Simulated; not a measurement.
**Question.** Sn (diamond, Fd-3m) is relaxed with the unnamed program at the PBE level (PAW). What lattice parameters of the conventional cell result?

**Answer.** a = 6.656 Å.

Measured, for comparison: gap (eV) 0.00 [temperature not stated; as given in arXiv:1807.05623] against 0.00; a (Å) 6.477 [static lattice; 0 K; as given in Daniel Mejia-Rodriguez, S. B. Trickey, Physical review. B. (2018), arXiv:1807.09216] against 6.656. The calculation is for a static lattice.

This is a known low-temperature phase of the composition, computed here at zero pressure and temperature. The PBE relaxation kept the symmetry of its start; phonons on a q-mesh show no instability. The volume moved by 30 % from the start of the relaxation. Scalar-relativistic: spin–orbit coupling is off unless named, which matters more the heavier the elements.

Potentials: the later of the program's two PAW sets.
